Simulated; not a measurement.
Problem. BeO (wurtzite, space group No. 186) is relaxed with PBE (plane waves, PAW). What lattice parameters of the conventional cell result?

Solution. a = 2.712 Å, c = 4.404 Å.

Problem. Give the free coordinates with the occupied sites.

Solution. In one choice of origin and axes:

| atom | site | symmetry | x | y | z |
|---|---|---|---|---|---|
| Be | 2b | 3m. | 0.6667 | 0.3333 | 0.4999 |
| O | 2b | 3m. | 0.3333 | 0.6667 | 0.3776 |

Problem. Is it a metal or does it have a gap at this level?

Solution. A gap of 7.46 eV, direct.

Measured, for comparison: gap (eV) 11.29 [Γ/Γ; static lattice; as given in Anna Miglio, Véronique Brousseau-Couture, Emile Godbout et al., npj Computational Materials (2020), arXiv:2011.12765] against 7.46. The calculation is for a static lattice.

Space group P6_3mc (wurtzite). The PBE relaxation kept the symmetry of its start.

Potentials: the earlier of the program's two PAW sets.
